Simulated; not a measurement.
# LiH2+ (singlet): PBE, revPBE, r2SCAN, PBE0 over a scan of the scale of all distances, cc-pVQZ, part 2 of 3

Gaussian basis; cc-pVQZ, all electrons in the functionals.

### Step 15. revPBE, 1.763

Input file in.yaml:

```yaml
crystal:
  periodic: [false, false, false]
  atoms:
    - {symbol: Li, position_ang: [0.000000, 0.000000, -0.775247]}
    - {symbol: H, position_ang: [0.000000, 0.664857, 2.669301]}
    - {symbol: H, position_ang: [0.000000, -0.664857, 2.669301]}
basis:
  gaussian: {orbitals: cc-pVQZ}
total_charge: 1
magnetization: {spin_polarized: true, initial_magnetization: 0}
hamiltonian: {xc: {name: revPBE}}
```

Launch:

```sh
dft run in.yaml --threads 1 --pin off --events-out ev --progress --plain --max-ram 2393MiB
```

Log, shortened:

```text
Functional definition: revPBE
  name "revPBE"
  cite "Zhang & Yang, Phys. Rev. Lett. 80, 890 (1998) doi:10.1103/PhysRevLett.80.890"
  cite "Perdew, Burke & Ernzerhof, Phys. Rev. Lett. 77, 3865 (1996) doi:10.1103/PhysRevLett.77.3865"
[...]
284 factors; their error is unknown
[...]
mean field -228.05802929 eV, -8.3809779931 hartree, gradient 3.2e-6 eV, S^2 0.000000; 0 other end points of the search recorded, 0 dependent functions left out
reference -228.05807287 eV, -8.3809795945 hartree; 2, 2 occupied and 113, 113 virtual orbitals, 284 factors
Total energy: -228.05807287 eV, -8.3809795945 hartree
```

Run time: 1.2 s. Hardware: 1 thread of Intel Xeon at 2.60GHz, shared host.

From the report: ⟨S²⟩ of the determinant 0.000 (pure singlet: 0.00).

From 1.000: +54.2 kcal/mol.

### Step 16. revPBE, 2.038

Input file in.yaml:

```yaml
crystal:
  periodic: [false, false, false]
  atoms:
    - {symbol: Li, position_ang: [0.000000, 0.000000, -0.896173]}
    - {symbol: H, position_ang: [0.000000, 0.768564, 3.085669]}
    - {symbol: H, position_ang: [0.000000, -0.768564, 3.085669]}
basis:
  gaussian: {orbitals: cc-pVQZ}
total_charge: 1
magnetization: {spin_polarized: true, initial_magnetization: 0}
hamiltonian: {xc: {name: revPBE}}
```

Launched as before.

Log, shortened:

```text
Functional definition: revPBE
  name "revPBE"
  cite "Zhang & Yang, Phys. Rev. Lett. 80, 890 (1998) doi:10.1103/PhysRevLett.80.890"
  cite "Perdew, Burke & Ernzerhof, Phys. Rev. Lett. 77, 3865 (1996) doi:10.1103/PhysRevLett.77.3865"
[...]
284 factors; their error is unknown
[...]
mean field -227.12893010 eV, -8.3468342276 hartree, gradient 1.1e-5 eV, S^2 0.000000; 1 other end points of the search recorded, 0 dependent functions left out
reference -227.12897841 eV, -8.3468360031 hartree; 2, 2 occupied and 113, 113 virtual orbitals, 284 factors
Total energy: -227.12897841 eV, -8.3468360031 hartree
```

It took 2.2 s on 1 thread of Intel Xeon at 2.60GHz, shared host.

From the report: ⟨S²⟩ of the determinant 0.000 (pure singlet: 0.00).

From 1.000: +75.6 kcal/mol.

### Step 17. revPBE, 2.440

Input file in.yaml:

```yaml
crystal:
  periodic: [false, false, false]
  atoms:
    - {symbol: Li, position_ang: [0.000000, 0.000000, -1.072945]}
    - {symbol: H, position_ang: [0.000000, 0.920165, 3.694324]}
    - {symbol: H, position_ang: [0.000000, -0.920165, 3.694324]}
basis:
  gaussian: {orbitals: cc-pVQZ}
total_charge: 1
magnetization: {spin_polarized: true, initial_magnetization: 0}
hamiltonian: {xc: {name: revPBE}}
```

Same command.

Log, shortened:

```text
Functional definition: revPBE
  name "revPBE"
  cite "Zhang & Yang, Phys. Rev. Lett. 80, 890 (1998) doi:10.1103/PhysRevLett.80.890"
  cite "Perdew, Burke & Ernzerhof, Phys. Rev. Lett. 77, 3865 (1996) doi:10.1103/PhysRevLett.77.3865"
[...]
284 factors; their error is unknown
[...]
mean field -226.16685047 eV, -8.3114784534 hartree, gradient 1.6e-5 eV, S^2 0.486586; 2 other end points of the search recorded, 0 dependent functions left out
reference -226.16691208 eV, -8.3114807176 hartree; 2, 2 occupied and 113, 113 virtual orbitals, 284 factors
Total energy: -226.16691208 eV, -8.3114807176 hartree
```

It took 2.6 s on 1 thread of Intel Xeon at 2.60GHz, shared host.

From the report: ⟨S²⟩ of the determinant 0.487 (pure singlet: 0.00).

From 1.000: +97.8 kcal/mol.

### Step 18. r2SCAN, 0.864

Input file in.yaml:

```yaml
crystal:
  periodic: [false, false, false]
  atoms:
    - {symbol: Li, position_ang: [0.000000, 0.000000, -0.379928]}
    - {symbol: H, position_ang: [0.000000, 0.325829, 1.308154]}
    - {symbol: H, position_ang: [0.000000, -0.325829, 1.308154]}
basis:
  gaussian: {orbitals: cc-pVQZ}
total_charge: 1
hamiltonian: {xc: {name: r2SCAN}}
```

The command is unchanged.

Log, shortened:

```text
Functional definition: r2SCAN
  name "r2SCAN"
  cite "Furness, Kaplan, Ning, Perdew & Sun, J. Phys. Chem. Lett. 11, 8208 (2020) doi:10.1021/acs.jpclett.0c02405"
  cite "Furness, Kaplan, Ning, Perdew & Sun, J. Phys. Chem. Lett. 11, 9248 (2020) doi:10.1021/acs.jpclett.0c03077"
  parent r2scan
[...]
284 factors; their error is unknown
[...]
mean field -229.93869782 eV, -8.4500912867 hartree, gradient 9.9e-6 eV, S^2 0.000000; 0 other end points of the search recorded, 0 dependent functions left out
reference -229.93870320 eV, -8.4500914844 hartree; 2, 2 occupied and 113, 113 virtual orbitals, 284 factors
Total energy: -229.93870320 eV, -8.4500914844 hartree
```

Wall time 1.3 s (1 thread of Intel Xeon at 2.60GHz, shared host).

### Step 19. r2SCAN, 1.000

Input file in.yaml:

```yaml
crystal:
  periodic: [false, false, false]
  atoms:
    - {symbol: Li, position_ang: [0.000000, 0.000000, -0.439732]}
    - {symbol: H, position_ang: [0.000000, 0.377117, 1.514067]}
    - {symbol: H, position_ang: [0.000000, -0.377117, 1.514067]}
basis:
  gaussian: {orbitals: cc-pVQZ}
total_charge: 1
hamiltonian: {xc: {name: r2SCAN}}
output: {forces: true}
```

The command is unchanged.

Log, shortened:

```text
Functional definition: r2SCAN
  name "r2SCAN"
  cite "Furness, Kaplan, Ning, Perdew & Sun, J. Phys. Chem. Lett. 11, 8208 (2020) doi:10.1021/acs.jpclett.0c02405"
  cite "Furness, Kaplan, Ning, Perdew & Sun, J. Phys. Chem. Lett. 11, 9248 (2020) doi:10.1021/acs.jpclett.0c03077"
  parent r2scan
[...]
284 factors; their error is unknown
[...]
reference -230.25810123 eV, -8.4618291457 hartree; 2, 2 occupied and 113, 113 virtual orbitals, 284 factors
Total energy: -230.25810123 eV, -8.4618291457 hartree
Atom 0 at     0.000000     0.000000    -0.439732 Å, force    -0.000000    -0.000000    -0.110957 eV/Å
Atom 1 at     0.000000     0.377117     1.514067 Å, force     0.000000    -0.148460     0.055478 eV/Å
Atom 2 at     0.000000    -0.377117     1.514067 Å, force     0.000000     0.148460     0.055478 eV/Å
Dipole moment:     0.000000    -0.000000    -0.632254 e Å
```

Run time: 1.3 s. Hardware: 1 thread of Intel Xeon at 2.60GHz, shared host.

### Step 20. r2SCAN, 1.119

Input file in.yaml:

```yaml
crystal:
  periodic: [false, false, false]
  atoms:
    - {symbol: Li, position_ang: [0.000000, 0.000000, -0.492060]}
    - {symbol: H, position_ang: [0.000000, 0.421994, 1.694241]}
    - {symbol: H, position_ang: [0.000000, -0.421994, 1.694241]}
basis:
  gaussian: {orbitals: cc-pVQZ}
total_charge: 1
hamiltonian: {xc: {name: r2SCAN}}
output: {forces: true}
```

Same command.

Log, shortened:

```text
Functional definition: r2SCAN
  name "r2SCAN"
  cite "Furness, Kaplan, Ning, Perdew & Sun, J. Phys. Chem. Lett. 11, 8208 (2020) doi:10.1021/acs.jpclett.0c02405"
  cite "Furness, Kaplan, Ning, Perdew & Sun, J. Phys. Chem. Lett. 11, 9248 (2020) doi:10.1021/acs.jpclett.0c03077"
  parent r2scan
[...]
284 factors; their error is unknown
[...]
reference -230.12532555 eV, -8.4569497296 hartree; 2, 2 occupied and 113, 113 virtual orbitals, 284 factors
Total energy: -230.12532555 eV, -8.4569497296 hartree
Atom 0 at     0.000000     0.000000    -0.492060 Å, force    -0.000000     0.000000     0.136948 eV/Å
Atom 1 at     0.000000     0.421994     1.694241 Å, force    -0.000000    -2.424463    -0.068474 eV/Å
Atom 2 at     0.000000    -0.421994     1.694241 Å, force     0.000000     2.424463    -0.068474 eV/Å
Dipole moment:    -0.000000    -0.000000    -0.720698 e Å
```

Wall time 1.5 s (1 thread of Intel Xeon at 2.60GHz, shared host).

From 1.000: +3.1 kcal/mol.

### Step 21. r2SCAN, 1.295

Input file in.yaml:

```yaml
crystal:
  periodic: [false, false, false]
  atoms:
    - {symbol: Li, position_ang: [0.000000, 0.000000, -0.569453]}
    - {symbol: H, position_ang: [0.000000, 0.488367, 1.960717]}
    - {symbol: H, position_ang: [0.000000, -0.488367, 1.960717]}
basis:
  gaussian: {orbitals: cc-pVQZ}
total_charge: 1
hamiltonian: {xc: {name: r2SCAN}}
```

The command is unchanged.

Log, shortened:

```text
Functional definition: r2SCAN
  name "r2SCAN"
  cite "Furness, Kaplan, Ning, Perdew & Sun, J. Phys. Chem. Lett. 11, 8208 (2020) doi:10.1021/acs.jpclett.0c02405"
  cite "Furness, Kaplan, Ning, Perdew & Sun, J. Phys. Chem. Lett. 11, 9248 (2020) doi:10.1021/acs.jpclett.0c03077"
  parent r2scan
[...]
284 factors; their error is unknown
[...]
mean field -229.60884464 eV, -8.4379694059 hartree, gradient 7.1e-6 eV, S^2 0.000000; 0 other end points of the search recorded, 0 dependent functions left out
reference -229.60885235 eV, -8.4379696892 hartree; 2, 2 occupied and 113, 113 virtual orbitals, 284 factors
Total energy: -229.60885235 eV, -8.4379696892 hartree
```

Wall time 1.1 s (1 thread of Intel Xeon at 2.60GHz, shared host).

From 1.000: +15.0 kcal/mol.

### Step 22. r2SCAN, 1.490

Input file in.yaml:

```yaml
crystal:
  periodic: [false, false, false]
  atoms:
    - {symbol: Li, position_ang: [0.000000, 0.000000, -0.655200]}
    - {symbol: H, position_ang: [0.000000, 0.561904, 2.255960]}
    - {symbol: H, position_ang: [0.000000, -0.561904, 2.255960]}
basis:
  gaussian: {orbitals: cc-pVQZ}
total_charge: 1
hamiltonian: {xc: {name: r2SCAN}}
output: {forces: true}
```

Same command.

Log, shortened:

```text
Functional definition: r2SCAN
  name "r2SCAN"
  cite "Furness, Kaplan, Ning, Perdew & Sun, J. Phys. Chem. Lett. 11, 8208 (2020) doi:10.1021/acs.jpclett.0c02405"
  cite "Furness, Kaplan, Ning, Perdew & Sun, J. Phys. Chem. Lett. 11, 9248 (2020) doi:10.1021/acs.jpclett.0c03077"
  parent r2scan
[...]
284 factors; their error is unknown
[...]
reference -228.86851936 eV, -8.4107629539 hartree; 2, 2 occupied and 113, 113 virtual orbitals, 284 factors
Total energy: -228.86851936 eV, -8.4107629539 hartree
Atom 0 at     0.000000     0.000000    -0.655200 Å, force    -0.000000    -0.000000     0.193731 eV/Å
Atom 1 at     0.000000     0.561904     2.255960 Å, force     0.000000    -4.725411    -0.096866 eV/Å
Atom 2 at     0.000000    -0.561904     2.255960 Å, force     0.000000     4.725411    -0.096866 eV/Å
Dipole moment:     0.000000    -0.000000    -1.023953 e Å
```

Run time: 1.3 s. Hardware: 1 thread of Intel Xeon at 2.60GHz, shared host.

From 1.000: +32.0 kcal/mol.

### Step 23. r2SCAN, 1.763

Input file in.yaml:

```yaml
crystal:
  periodic: [false, false, false]
  atoms:
    - {symbol: Li, position_ang: [0.000000, 0.000000, -0.775247]}
    - {symbol: H, position_ang: [0.000000, 0.664857, 2.669301]}
    - {symbol: H, position_ang: [0.000000, -0.664857, 2.669301]}
basis:
  gaussian: {orbitals: cc-pVQZ}
total_charge: 1
magnetization: {spin_polarized: true, initial_magnetization: 0}
hamiltonian: {xc: {name: r2SCAN}}
output: {forces: true}
```

Same command.

Log, shortened:

```text
Functional definition: r2SCAN
  name "r2SCAN"
  cite "Furness, Kaplan, Ning, Perdew & Sun, J. Phys. Chem. Lett. 11, 8208 (2020) doi:10.1021/acs.jpclett.0c02405"
  cite "Furness, Kaplan, Ning, Perdew & Sun, J. Phys. Chem. Lett. 11, 9248 (2020) doi:10.1021/acs.jpclett.0c03077"
  parent r2scan
[...]
284 factors; their error is unknown
[...]
reference -227.80650043 eV, -8.3717344780 hartree; 2, 2 occupied and 113, 113 virtual orbitals, 284 factors
Total energy: -227.80650043 eV, -8.3717344780 hartree
Atom 0 at     0.000000     0.000000    -0.775247 Å, force    -0.000000    -0.000000     0.127592 eV/Å
Atom 1 at     0.000000     0.664857     2.669301 Å, force     0.000000    -4.644922    -0.063796 eV/Å
Atom 2 at     0.000000    -0.664857     2.669301 Å, force     0.000000     4.644922    -0.063796 eV/Å
Dipole moment:     0.000000     0.000000    -1.257505 e Å
```

It took 3.1 s on 1 thread of Intel Xeon at 2.60GHz, shared host.

From the report: ⟨S²⟩ of the determinant 0.000 (pure singlet: 0.00).

From 1.000: +56.5 kcal/mol.

### Step 24. r2SCAN, 2.038

Input file in.yaml:

```yaml
crystal:
  periodic: [false, false, false]
  atoms:
    - {symbol: Li, position_ang: [0.000000, 0.000000, -0.896173]}
    - {symbol: H, position_ang: [0.000000, 0.768564, 3.085669]}
    - {symbol: H, position_ang: [0.000000, -0.768564, 3.085669]}
basis:
  gaussian: {orbitals: cc-pVQZ}
total_charge: 1
magnetization: {spin_polarized: true, initial_magnetization: 0}
hamiltonian: {xc: {name: r2SCAN}}
```

Launched as before.

Log, shortened:

```text
Functional definition: r2SCAN
  name "r2SCAN"
  cite "Furness, Kaplan, Ning, Perdew & Sun, J. Phys. Chem. Lett. 11, 8208 (2020) doi:10.1021/acs.jpclett.0c02405"
  cite "Furness, Kaplan, Ning, Perdew & Sun, J. Phys. Chem. Lett. 11, 9248 (2020) doi:10.1021/acs.jpclett.0c03077"
  parent r2scan
[...]
284 factors; their error is unknown
[...]
mean field -226.86843796 eV, -8.3372613182 hartree, gradient 4.1e-5 eV, S^2 0.220976; 4 other end points of the search recorded, 0 dependent functions left out
reference -226.86845145 eV, -8.3372618138 hartree; 2, 2 occupied and 113, 113 virtual orbitals, 284 factors
Total energy: -226.86845145 eV, -8.3372618138 hartree
```

Wall time 4.5 s (1 thread of Intel Xeon at 2.60GHz, shared host).

From the report: ⟨S²⟩ of the determinant 0.221 (pure singlet: 0.00).

From 1.000: +78.2 kcal/mol.

### Step 25. r2SCAN, 2.440

Input file in.yaml:

```yaml
crystal:
  periodic: [false, false, false]
  atoms:
    - {symbol: Li, position_ang: [0.000000, 0.000000, -1.072945]}
    - {symbol: H, position_ang: [0.000000, 0.920165, 3.694324]}
    - {symbol: H, position_ang: [0.000000, -0.920165, 3.694324]}
basis:
  gaussian: {orbitals: cc-pVQZ}
total_charge: 1
magnetization: {spin_polarized: true, initial_magnetization: 0}
hamiltonian: {xc: {name: r2SCAN}}
output: {forces: true}
```

The command is unchanged.

Log:

```text
Functional definition: r2SCAN
  name "r2SCAN"
  cite "Furness, Kaplan, Ning, Perdew & Sun, J. Phys. Chem. Lett. 11, 8208 (2020) doi:10.1021/acs.jpclett.0c02405"
  cite "Furness, Kaplan, Ning, Perdew & Sun, J. Phys. Chem. Lett. 11, 9248 (2020) doi:10.1021/acs.jpclett.0c03077"
  parent r2scan
  parameter k0 = 0.174
  parameter k1 = 0.065
  parameter a1 = 4.9479
  exchange = r2scan_x(k0 = k0, k1 = k1, a1 = a1)
  correlation = r2scan_c
284 factors; their error is unknown
mean field evaluation 1: about -225.4654 eV, gradient 4.2e0 eV
mean field evaluation 2: about -225.6868 eV, gradient 5.1e-1 eV
mean field evaluation 4: about -225.6777 eV, gradient 1.8e-1 eV
mean field evaluation 8: about -225.6779 eV, gradient 1.1e-3 eV
mean field evaluation 16: about -225.9697 eV, gradient 2.3e0 eV
mean field evaluation 32: about -226.1194 eV, gradient 2.2e-5 eV
mean field -226.11938635 eV, -8.3097341792 hartree, gradient 2.0e-5 eV, S^2 0.606173; 5 other end points of the search recorded, 0 dependent functions left out
the calculation of the forces begins
reference -226.11940315 eV, -8.3097347966 hartree; 2, 2 occupied and 113, 113 virtual orbitals, 284 factors
Total energy: -226.11940315 eV, -8.3097347966 hartree
Atom 0 at     0.000000     0.000000    -1.072945 Å, force    -0.000000    -0.000000     0.027749 eV/Å
Atom 1 at     0.000000     0.920165     3.694324 Å, force     0.000000    -1.641401    -0.013874 eV/Å
Atom 2 at     0.000000    -0.920165     3.694324 Å, force     0.000000     1.641401    -0.013874 eV/Å
Dipole moment:    -0.000000     0.000000    -1.851549 e Å
```

Run time: 5.5 s. Hardware: 1 thread of Intel Xeon at 2.60GHz, shared host.

From the report: ⟨S²⟩ of the determinant 0.606 (pure singlet: 0.00). The determinant of r2SCAN (⟨S²⟩ 0.61) is far from a pure spin state, so its energy mixes those of several spin states; that is harmless only where they are near-degenerate.

From 1.000: +95.4 kcal/mol.

[end of part 2 of 3]
